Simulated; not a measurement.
Ca (fcc (Cu type)): measured values beside static-lattice DFT from the program (plane waves, PAW), each functional on its own relaxed cell.

Basis and source of the measured values:
- a, V: static lattice; 0 K; as given in Gábor I. Csonka, John P. Perdew, Adrienn Ruzsinszky et al., Physical Review B (2009), arXiv:0903.4037
- B₀: static lattice; 0 K; corrected for temperature and zero-point phonon effects; sources disagree; as given in H. Levämäki, M. P. J. Punkkinen, K. Kokko et al., Physical Review B (2014), arXiv:1402.3671
- C44: temperature not stated; as given in Travis E. Jones, Mark E. Eberhart, Dennis P. Clougherty, Physical Review Letters (2010), arXiv:1012.0803

```json
[
 {"quantity": "a (Å)", "measured": "5.553", "LDA": "5.336", "PBE": "5.526", "PBE+D3(BJ)": "5.435", "PBEsol": "___", "r²SCAN": "5.567", "r²SCAN+D4": "5.546"},
 {"quantity": "V (Å³/atom)", "measured": "42.81", "LDA": "37.98", "PBE": "42.18", "PBE+D3(BJ)": "40.13", "PBEsol": "___", "r²SCAN": "43.12", "r²SCAN+D4": "42.64"},
 {"quantity": "B₀ (GPa)", "measured": "18.6", "LDA": "19.1", "PBE": "17.4", "PBE+D3(BJ)": "18.3", "PBEsol": "___", "r²SCAN": "–", "r²SCAN+D4": "–"},
 {"quantity": "C44 (GPa)", "measured": "16.0", "LDA": "16.4", "PBE": "15.7", "PBE+D3(BJ)": "16.9", "PBEsol": "___", "r²SCAN": "–", "r²SCAN+D4": "–"}
]
```

Task: Some entries are withheld; supply them.

Result: 
- a (Å), PBEsol: 5.455
- V (Å³/atom), PBEsol: 40.58
- B₀ (GPa), PBEsol: 17.9
- C44 (GPa), PBEsol: 16.2

Errors where the measurement is reduced to the static lattice: a: LDA -3.9 %, PBE -0.5 %, PBE+D3(BJ) -2.1 %, PBEsol -1.8 %, r²SCAN 0.2 %, r²SCAN+D4 -0.1 %; V: LDA -11.3 %, PBE -1.5 %, PBE+D3(BJ) -6.3 %, PBEsol -5.2 %, r²SCAN 0.7 %, r²SCAN+D4 -0.4 %.

Where the basis is not the static lattice, differences also hold thermal and zero-point effects, which the calculations leave out.

All cells were relaxed under the symmetry of their starts (and spin orders); stability against distortions was not tested throughout.

Potentials: the earlier of the program's two PAW sets. The files were generated under PBE; for other functionals the program regenerates the frozen cores, and for LDA and PBEsol the local potential too.

The program is a plane-wave DFT code.
